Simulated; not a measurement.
SnO2 (rutile, space group No. 136) is relaxed with r²SCAN in a plane-wave PAW code. What lattice parameters of the conventional cell result?

a = 4.758 Å, c = 3.200 Å.

Give the free coordinates with the occupied sites.

In one choice of origin and axes:

| atom | site | symmetry | x | y | z |
|---|---|---|---|---|---|
| Sn | 2a | m.mm | 0.0000 | 0.0000 | 0.0000 |
| O | 4f | m.2m | 0.3059 | 0.3059 | 0.0000 |

Is it a metal or does it have a gap at this level?

A gap of 1.79 eV, direct.

Measured, for comparison: a (Å) 4.737 [room temperature; as given in Zenji Hiroi, Progress in Solid State Chemistry (2015), arXiv:1503.02262] against 4.758; c (Å) 3.186 [room temperature; as given in Zenji Hiroi, Progress in Solid State Chemistry (2015), arXiv:1503.02262] against 3.200. The calculation is for a static lattice.

Space group P4_2/mnm (rutile). The cell was relaxed with r²SCAN under the symmetry of its start. Scalar-relativistic: spin–orbit coupling is off unless named, which matters more the heavier the elements.

Potentials: the earlier of the program's two PAW sets. The files were generated under PBE; for other functionals the program regenerates the frozen cores, and for LDA and PBEsol the local potential too.
